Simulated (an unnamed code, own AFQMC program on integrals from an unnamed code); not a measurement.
**HO+ (singlet): AFQMC on the coupled-cluster ladder at distance O1–H2 = 1.422 Å, cc-pVDZ**

How near does AFQMC come to the top of the ladder for HO+ (singlet)?

Computed with the unnamed code, Gaussian basis, and an in-house AFQMC program on its integrals; all values are calculated. Level: cc-pVDZ, frozen cores.

The runs, in order: Full CI; PBE (unrestricted); r2SCAN (unrestricted); PBE0 (unrestricted); B3LYP (unrestricted); CCSD(T) on RHF; wB97M-V (unrestricted); B2PLYP (unrestricted); Full CI in the symmetry of the determinant; Full CI; CCSDT(Q) on RHF; CCSDTQ on RHF; Phaseless AFQMC, CISD trial on RHF; UHF; CCSD(T) on UHF; Full CI; Full CI (triplet); CCSDT(Q) on UHF; CCSDTQ on UHF; Phaseless AFQMC, CISD trial on UHF.

7 further runs of the same task are left out: 7 that didn't finish.

## Step 1: The system

The geometry derives from a PBE0/def2-TZVP stationary point (not a proven minimum). One bond is set to the value named and the two fragments are kept rigid.

2 atoms, charge 1, spin multiplicity 1.

Atoms are counted from 1 here; the program's logs count them from 0.

No contacts short enough for the rule that draws bonds.

## Step 2: Full CI

The input, in.yaml:

```yaml
crystal:
  periodic: [false, false, false]
  atoms:
    - {symbol: O, position_ang: [0.000000, 0.000000, 0.000000]}
    - {symbol: H, position_ang: [0.000000, 0.000000, 1.422000]}
basis:
  gaussian: {orbitals: cc-pVDZ}
total_charge: 1
correlation: {method: fci, electrons: outside_noble_gas}
```

Launch:

```console
dft run in.yaml --threads 1 --pin off --events-out ev --progress --plain --max-ram 16896MiB --backend cuda --devices 0, --max-vram 18GiB
```

Output:

```text
Functional definition: HF
  name "HF"
  cite "Fock, Z. Phys. 61, 126 (1930) doi:10.1007/BF01340294"
  parent pbe
  exchange = exact_x
  correlation = 0
276 factors; integrals over basis functions are off by at most 2.5e-7 eV
mean field evaluation 1: about -2034.1720 eV, gradient 2.1e1 eV
mean field evaluation 2: about -2034.1719 eV, gradient 2.1e1 eV
mean field evaluation 4: about -2035.1755 eV, gradient 9.9e-1 eV
mean field evaluation 8: about -2035.1806 eV, gradient 2.0e-4 eV
mean field evaluation 16: about -2035.1806 eV, gradient 5.5e-5 eV
mean field -2035.18058512 eV, -74.7915070083 hartree, gradient 1.8e-6 eV, S^2 0.000000; 2 other end points of the search recorded, 0 dependent functions left out; unrestricted orbitals would lower it
mean field evaluation 32: about -2037.7472 eV, gradient 2.3e-4 eV
unrestricted determinant -2037.74723194 eV, -74.8858295392 hartree, S^2 1.0054
1 core orbitals not correlated: weight in the atoms' cores, before any rotation towards them, 1.000 or more for the frozen orbitals, at most 0.000 for the correlated occupied ones
reference -2035.18058512 eV, -74.7915070083 hartree; 3, 3 occupied and 15, 15 virtual orbitals, 276 factors
state -2040.26862377 eV, -74.9784889798 hartree
Total energy: -2040.26862377 eV, -74.9784889798 hartree
```

Wall time 9 s (1 × NVIDIA H100 80GB HBM3 with 1 thread of AMD EPYC 7R13 (Zen 3), shared host).

From the report: 166,400 determinants, symmetry A2.

## Step 3: PBE (unrestricted)

in.yaml: that of step 2 with these lines changed.

```diff
@@ -8,2 +8,4 @@
 total_charge: 1
-correlation: {method: fci, electrons: outside_noble_gas}
+magnetization: {spin_polarized: true, initial_magnetization: 0}
+hamiltonian: {xc: {name: PBE}}
+output: {orbitals: {seedname: orbitals}}
```

Launch:

```console
dft run in.yaml --threads 1 --pin off --events-out ev --progress --plain --max-ram 5632MiB --backend cpu
```

Output:

```text
Functional definition: PBE
  name "PBE"
  cite "Perdew, Burke & Ernzerhof, Phys. Rev. Lett. 77, 3865 (1996) doi:10.1103/PhysRevLett.77.3865"
  parent pbe
  parameter kappa = 0.804
  parameter beta = 0.06672455060314922
  exchange = pbe_x(kappa = kappa, mu = beta*pi^2/3)
  correlation = pbe_c(beta = beta)
193 factors; their error is unknown
mean field evaluation 1: about -2035.5397 eV, gradient 3.6e1 eV
mean field evaluation 2: about -2021.9487 eV, gradient 5.9e1 eV
mean field evaluation 4: about -2041.4412 eV, gradient 6.4e0 eV
mean field evaluation 8: about -2041.5074 eV, gradient 4.8e0 eV
mean field evaluation 16: about -2041.5591 eV, gradient 2.0e-5 eV
mean field evaluation 32: about -2041.3021 eV, gradient 5.5e0 eV
mean field evaluation 64: about -2043.5962 eV, gradient 1.0e1 eV
mean field -2043.90908882 eV, -75.1122736029 hartree, gradient 8.6e-5 eV, S^2 1.001855; 7 other end points of the search recorded, 0 dependent functions left out
reference -2043.90910281 eV, -75.1122741169 hartree; 4, 4 occupied and 15, 15 virtual orbitals, 193 factors
Total energy: -2043.90910281 eV, -75.1122741169 hartree
```

Run time: 0.67 s. Hardware: 1 thread of AMD EPYC 7R13 (Zen 3), shared host.

From the report: ⟨S²⟩ of the determinant 1.002 (pure singlet: 0.00). The determinant is far from a pure spin state, so its energy mixes those of several spin states (harmless only where they are near-degenerate, as at dissociation).

## Step 4: r2SCAN (unrestricted)

in.yaml: that of step 3 with these lines changed.

```diff
@@ -9,3 +9,2 @@
 magnetization: {spin_polarized: true, initial_magnetization: 0}
-hamiltonian: {xc: {name: PBE}}
-output: {orbitals: {seedname: orbitals}}
+hamiltonian: {xc: {name: r2SCAN}}
```

Same command.

Output, cut to the lines that bear on the results:

```text
Functional definition: r2SCAN
  name "r2SCAN"
  cite "Furness, Kaplan, Ning, Perdew & Sun, J. Phys. Chem. Lett. 11, 8208 (2020) doi:10.1021/acs.jpclett.0c02405"
  cite "Furness, Kaplan, Ning, Perdew & Sun, J. Phys. Chem. Lett. 11, 9248 (2020) doi:10.1021/acs.jpclett.0c03077"
  parent r2scan
[...]
193 factors; their error is unknown
[...]
mean field -2045.16954910 eV, -75.1585946637 hartree, gradient 1.3e-5 eV, S^2 1.003523; 6 other end points of the search recorded, 0 dependent functions left out
reference -2045.16955300 eV, -75.1585948070 hartree; 4, 4 occupied and 15, 15 virtual orbitals, 193 factors
Total energy: -2045.16955300 eV, -75.1585948070 hartree
```

It took 1.3 s on 1 thread of AMD EPYC 7R13 (Zen 3), shared host.

From the report: ⟨S²⟩ of the determinant 1.004 (pure singlet: 0.00). The determinant is far from a pure spin state, so its energy mixes those of several spin states (harmless only where they are near-degenerate, as at dissociation).

## Step 5: PBE0 (unrestricted)

in.yaml: that of step 4 with these lines changed.

```diff
@@ -9,2 +9,3 @@
 magnetization: {spin_polarized: true, initial_magnetization: 0}
-hamiltonian: {xc: {name: r2SCAN}}
+hamiltonian: {xc: {name: PBE0}}
+output: {orbitals: {seedname: orbitals}}
```

Launched as before.

Output, cut to the lines that bear on the results:

```text
Functional definition: PBE0
  name "PBE0"
  cite "Adamo & Barone, J. Chem. Phys. 110, 6158 (1999) doi:10.1063/1.478522"
  cite "Perdew, Burke & Ernzerhof, Phys. Rev. Lett. 77, 3865 (1996) doi:10.1103/PhysRevLett.77.3865"
  parent pbe
[...]
174 factors; integrals over basis functions are off by at most 1.1e-3 eV
[...]
mean field -2043.94596214 eV, -75.1136286723 hartree, gradient 7.3e-5 eV, S^2 1.002487; 4 other end points of the search recorded, 0 dependent functions left out
reference -2043.94597276 eV, -75.1136290626 hartree; 4, 4 occupied and 15, 15 virtual orbitals, 174 factors
Total energy: -2043.94597276 eV, -75.1136290626 hartree
```

It took 0.33 s on 1 thread of AMD EPYC 7R13 (Zen 3), shared host.

From the report: ⟨S²⟩ of the determinant 1.002 (pure singlet: 0.00). The determinant is far from a pure spin state, so its energy mixes those of several spin states (harmless only where they are near-degenerate, as at dissociation).

## Step 6: B3LYP (unrestricted)

in.yaml: that of step 5 with these lines changed.

```diff
@@ -9,3 +9,2 @@
 magnetization: {spin_polarized: true, initial_magnetization: 0}
-hamiltonian: {xc: {name: PBE0}}
-output: {orbitals: {seedname: orbitals}}
+hamiltonian: {xc: {name: B3LYP}}
```

Launched as before.

Output, cut to the lines that bear on the results:

```text
Functional definition: B3LYP
  name "B3LYP"
  cite "Stephens, Devlin, Chabalowski & Frisch, J. Phys. Chem. 98, 11623 (1994) doi:10.1021/j100096a001"
  cite "Becke, Phys. Rev. A 38, 3098 (1988) doi:10.1103/PhysRevA.38.3098"
  cite "Lee, Yang & Parr, Phys. Rev. B 37, 785 (1988) doi:10.1103/PhysRevB.37.785"
  cite "Vosko, Wilk & Nusair, Can. J. Phys. 58, 1200 (1980) doi:10.1139/p80-159"
[...]
174 factors; integrals over basis functions are off by at most 1.1e-3 eV
[...]
mean field -2046.06700161 eV, -75.1915754351 hartree, gradient 7.3e-5 eV, S^2 1.002030; 4 other end points of the search recorded, 0 dependent functions left out
reference -2046.06711041 eV, -75.1915794333 hartree; 4, 4 occupied and 15, 15 virtual orbitals, 174 factors
Total energy: -2046.06711041 eV, -75.1915794333 hartree
```

Run time: 0.33 s. Hardware: 1 thread of AMD EPYC 7R13 (Zen 3), shared host.

From the report: ⟨S²⟩ of the determinant 1.002 (pure singlet: 0.00). The determinant is far from a pure spin state, so its energy mixes those of several spin states (harmless only where they are near-degenerate, as at dissociation).

## Step 7: CCSD(T) on RHF

in.yaml: that of step 6 with these lines changed.

```diff
@@ -8,3 +8,3 @@
 total_charge: 1
-magnetization: {spin_polarized: true, initial_magnetization: 0}
-hamiltonian: {xc: {name: B3LYP}}
+magnetization: {spin_polarized: false}
+correlation: {method: ccsd_t, electrons: outside_noble_gas, hamiltonian_folder: ham}
```

Launch:

```console
dft run in.yaml --threads 1 --pin off --events-out ev --progress --plain --max-ram 16896MiB --backend cuda --devices 0, --max-vram 18GiB
```

Output, cut to the lines that bear on the results:

```text
Functional definition: HF
  name "HF"
  cite "Fock, Z. Phys. 61, 126 (1930) doi:10.1007/BF01340294"
  parent pbe
[...]
174 factors; integrals over basis functions are off by at most 1.1e-3 eV
[...]
mean field -2035.18058405 eV, -74.7915069687 hartree, gradient 1.8e-6 eV, S^2 0.000000; 2 other end points of the search recorded, 0 dependent functions left out; unrestricted orbitals would lower it
unrestricted determinant -2037.74723021 eV, -74.8858294754 hartree, S^2 1.0054
1 core orbitals not correlated: weight in the atoms' cores, before any rotation towards them, 1.000 or more for the frozen orbitals, at most 0.000 for the correlated occupied ones
reference -2035.18058405 eV, -74.7915069687 hartree; 3, 3 occupied and 15, 15 virtual orbitals, 174 factors
second order -3.60900682 eV of doubles, -0.00000000 eV of singles
cycle   1  -4.06464818 eV  change   -4.6e-1 eV  update   5.9e-2
[...]
cycle  13  -4.59834617 eV  change   -3.7e-6 eV  update   5.6e-6
perturbative correction -0.26220811 eV, -0.0096359703 hartree
Total energy: -2040.04113833 eV, -74.9701290439 hartree
```

Wall time 3 s (1 × NVIDIA H100 80GB HBM3 with 1 thread of AMD EPYC 7R13 (Zen 3), shared host).

From the report: correlation -4.8606 eV; T1 0.018; largest double amplitude 0.42.

This run also writes the integrals to the folder ham.

## Step 8: wB97M-V (unrestricted)

The input, in.yaml:

```yaml
crystal:
  periodic: [false, false, false]
  atoms:
    - {symbol: O, position_ang: [0.000000, 0.000000, 0.000000]}
    - {symbol: H, position_ang: [0.000000, 0.000000, 1.422000]}
basis:
  gaussian: {orbitals: cc-pVDZ}
total_charge: 1
magnetization: {spin_polarized: true, initial_magnetization: 0}
hamiltonian: {xc: {name: wB97M-V}}
output: {orbitals: {seedname: orbitals}}
```

Launch:

```console
dft run in.yaml --threads 1 --pin off --events-out ev --progress --plain --max-ram 5632MiB --backend cpu
```

Output, cut to the lines that bear on the results:

```text
Functional definition: wB97M-V
  name "wB97M-V"
  cite "Mardirossian & Head-Gordon, J. Chem. Phys. 144, 214110 (2016) doi:10.1063/1.4952647"
  cite "Becke, J. Chem. Phys. 107, 8554 (1997) doi:10.1063/1.475007"
  cite "Vydrov & Van Voorhis, J. Chem. Phys. 133, 244103 (2010) doi:10.1063/1.3521275"
  # Of w^i u^j: cxij and so on, Table III.
[...]
  gx(w, u) = 1 - cx + cx01*u + cx10*w
  gss(w, u) = css00 + css04*u^4 + css10*w + css20*w^2 + css43*w^4*u^3
  gos(w, u) = cos00 + cos10*w + (cos20 + cos21*u)*w^2 + (cos60 + cos61*u)*w^6
[...]
      + integral(e_c_pw_mod_opposite_spin*gos(b97_w_opposite, b97_u_opposite)) + vv10(b, c)
174 factors; integrals over basis functions are off by at most 1.1e-3 eV
45 factors; integrals over basis functions are off by at most 1.1e-4 eV
[...]
mean field -2045.25125766 eV, -75.1615973978 hartree, gradient 7.0e-6 eV, S^2 1.001513; 4 other end points of the search recorded, 0 dependent functions left out
reference -2045.25127199 eV, -75.1615979247 hartree; 4, 4 occupied and 15, 15 virtual orbitals, 174 factors
Total energy: -2045.25127199 eV, -75.1615979247 hartree
```

Wall time 1.1 s (1 thread of AMD EPYC 7R13 (Zen 3), shared host).

From the report: ⟨S²⟩ of the determinant 1.002 (pure singlet: 0.00). The determinant is far from a pure spin state, so its energy mixes those of several spin states (harmless only where they are near-degenerate, as at dissociation).

## Step 9: B2PLYP (unrestricted)

in.yaml: that of step 8 with these lines changed.

```diff
@@ -9,3 +9,3 @@
 magnetization: {spin_polarized: true, initial_magnetization: 0}
-hamiltonian: {xc: {name: wB97M-V}}
-output: {orbitals: {seedname: orbitals}}
+hamiltonian: {xc: {name: B2PLYP}}
+correlation: {electrons: outside_noble_gas}
```

Launched as before.

Output, cut to the lines that bear on the results:

```text
Functional definition: B2PLYP
  name "B2PLYP"
  cite "Grimme, J. Chem. Phys. 124, 034108 (2006) doi:10.1063/1.2148954"
  cite "Becke, Phys. Rev. A 38, 3098 (1988) doi:10.1103/PhysRevA.38.3098"
  cite "Lee, Yang & Parr, Phys. Rev. B 37, 785 (1988) doi:10.1103/PhysRevB.37.785"
[...]
174 factors; integrals over basis functions are off by at most 1.1e-3 eV
[...]
mean field -2043.38406815 eV, -75.0929794489 hartree, gradient 1.1e-6 eV, S^2 1.003226; 4 other end points of the search recorded, 0 dependent functions left out
1 core orbitals not correlated: weight in the atoms' cores, before any rotation towards them, 1.000 or more for the frozen orbitals, at most 0.000 for the correlated occupied ones
reference -2043.38413780 eV, -75.0929820085 hartree; 3, 3 occupied and 15, 15 virtual orbitals, 174 factors
second order -3.82740222 eV of doubles, -0.00000000 eV of singles
Total energy: -2044.41753640 eV, -75.1309587066 hartree
```

Run time: 0.42 s. Hardware: 1 thread of AMD EPYC 7R13 (Zen 3), shared host.

From the report: ⟨S²⟩ of the determinant 1.003 (pure singlet: 0.00). The determinant is far from a pure spin state, so its energy mixes those of several spin states (harmless only where they are near-degenerate, as at dissociation).

## Step 10: Full CI in the symmetry of the determinant

The input, in.yaml:

```yaml
crystal:
  periodic: [false, false, false]
  atoms:
    - {symbol: O, position_ang: [0.000000, 0.000000, 0.000000]}
    - {symbol: H, position_ang: [0.000000, 0.000000, 1.422000]}
basis:
  gaussian: {orbitals: cc-pVDZ, occupation: {up: {"A1": 3, "B1": 1}, down: {"A1": 3, "B1": 1}}}
total_charge: 1
correlation: {method: fci, electrons: outside_noble_gas}
```

Launch:

```console
dft run in.yaml --threads 1 --pin off --events-out ev --progress --plain --max-ram 16896MiB --backend cuda --devices 0, --max-vram 18GiB
```

Output, cut to the lines that bear on the results:

```text
Functional definition: HF
  name "HF"
  cite "Fock, Z. Phys. 61, 126 (1930) doi:10.1007/BF01340294"
  parent pbe
[...]
276 factors; integrals over basis functions are off by at most 2.5e-7 eV
[...]
mean field -2035.18058512 eV, -74.7915070083 hartree, gradient 7.7e-7 eV, S^2 0.000000; 0 other end points of the search recorded, 0 dependent functions left out; unrestricted orbitals would lower it
[...]
unrestricted determinant -2037.74723194 eV, -74.8858295390 hartree, S^2 1.0054
1 core orbitals not correlated: weight in the atoms' cores, before any rotation towards them, 1.000 or more for the frozen orbitals, at most 0.000 for the correlated occupied ones
reference -2035.18058512 eV, -74.7915070083 hartree; 3, 3 occupied and 15, 15 virtual orbitals, 276 factors
state -2040.26862328 eV, -74.9784889619 hartree
Total energy: -2040.26862328 eV, -74.9784889619 hartree
```

Run time: 4.8 s. Hardware: 1 × NVIDIA H100 80GB HBM3 with 1 thread of AMD EPYC 7R13 (Zen 3), shared host.

From the report: 166,656 determinants, symmetry A1.

## Step 11: Full CI

The input, in.yaml:

```yaml
hamiltonian:
  integrals:
    folder: ../ham
correlation: {method: fci}
```

The command is unchanged.

Output:

```text
Functional definition: HF
  name "HF"
  cite "Fock, Z. Phys. 61, 126 (1930) doi:10.1007/BF01340294"
  parent pbe
  exchange = exact_x
  correlation = 0
reference -2035.18058405 eV, -74.7915069687 hartree; 3, 3 occupied and 15, 15 virtual orbitals, 174 factors
state -2040.26861684 eV, -74.9784887250 hartree
Total energy: -2040.26861684 eV, -74.9784887250 hartree
```

Run time: 9 s. Hardware: 1 × NVIDIA H100 80GB HBM3 with 1 thread of AMD EPYC 7R13 (Zen 3), shared host.

From the report: 166,400 determinants.

## Step 12: CCSDT(Q) on RHF

The input, in.yaml:

```yaml
crystal:
  periodic: [false, false, false]
  atoms:
    - {symbol: O, position_ang: [0.000000, 0.000000, 0.000000]}
    - {symbol: H, position_ang: [0.000000, 0.000000, 1.422000]}
basis:
  gaussian: {orbitals: cc-pVDZ}
total_charge: 1
magnetization: {spin_polarized: false}
correlation: {method: ccsdt_q, electrons: outside_noble_gas}
```

The command is unchanged.

Output, cut to the lines that bear on the results:

```text
Functional definition: HF
  name "HF"
  cite "Fock, Z. Phys. 61, 126 (1930) doi:10.1007/BF01340294"
  parent pbe
[...]
276 factors; integrals over basis functions are off by at most 2.5e-7 eV
[...]
mean field -2035.18058512 eV, -74.7915070083 hartree, gradient 1.8e-6 eV, S^2 0.000000; 2 other end points of the search recorded, 0 dependent functions left out; unrestricted orbitals would lower it
[...]
unrestricted determinant -2037.74723194 eV, -74.8858295392 hartree, S^2 1.0054
1 core orbitals not correlated: weight in the atoms' cores, before any rotation towards them, 1.000 or more for the frozen orbitals, at most 0.000 for the correlated occupied ones
reference -2035.18058512 eV, -74.7915070083 hartree; 3, 3 occupied and 15, 15 virtual orbitals, 276 factors
second order -3.60902264 eV of doubles, -0.00000000 eV of singles
cycle   1  -4.06465585 eV  change   -4.6e-1 eV  update   6.2e-2
[...]
cycle  24  -5.07523255 eV  change    3.4e-8 eV  update   9.2e-8
perturbative correction -0.01562667 eV, -0.0005742694 hartree
WARN: these amplitudes may be one of several solutions (largest doubles amplitude 0.97, level shift 0.00 eV)
Total energy: -2040.27144434 eV, -74.9785926339 hartree
```

It took 4.8 s on 1 × NVIDIA H100 80GB HBM3 with 1 thread of AMD EPYC 7R13 (Zen 3), shared host.

From the report: correlation -5.0909 eV; T1 0.019; largest double amplitude 0.97. The report flags that the cluster equations may have other roots.

## Step 13: CCSDTQ on RHF

in.yaml: that of step 12 with these lines changed.

```diff
@@ -9,2 +9,2 @@
 magnetization: {spin_polarized: false}
-correlation: {method: ccsdt_q, electrons: outside_noble_gas}
+correlation: {method: ccsdtq, electrons: outside_noble_gas}
```

Same command.

Output, cut to the lines that bear on the results:

```text
Functional definition: HF
  name "HF"
  cite "Fock, Z. Phys. 61, 126 (1930) doi:10.1007/BF01340294"
  parent pbe
[...]
276 factors; integrals over basis functions are off by at most 2.5e-7 eV
[...]
mean field -2035.18058512 eV, -74.7915070083 hartree, gradient 1.8e-6 eV, S^2 0.000000; 2 other end points of the search recorded, 0 dependent functions left out; unrestricted orbitals would lower it
[...]
unrestricted determinant -2037.74723194 eV, -74.8858295392 hartree, S^2 1.0054
1 core orbitals not correlated: weight in the atoms' cores, before any rotation towards them, 1.000 or more for the frozen orbitals, at most 0.000 for the correlated occupied ones
reference -2035.18058512 eV, -74.7915070083 hartree; 3, 3 occupied and 15, 15 virtual orbitals, 276 factors
second order -3.60902264 eV of doubles, -0.00000000 eV of singles
cycle   1  -4.06465618 eV  change   -4.6e-1 eV  update   6.2e-2
[...]
cycle  27  -5.08750429 eV  change   -7.2e-8 eV  update   7.7e-8
WARN: these amplitudes may be one of several solutions (largest doubles amplitude 0.98, level shift 0.00 eV)
Total energy: -2040.26808941 eV, -74.9784693425 hartree
```

It took 6 s on 1 × NVIDIA H100 80GB HBM3 with 1 thread of AMD EPYC 7R13 (Zen 3), shared host.

From the report: correlation -5.0875 eV; T1 0.019; largest double amplitude 0.98. The report flags that the cluster equations may have other roots.

[end of part 1 of 2]
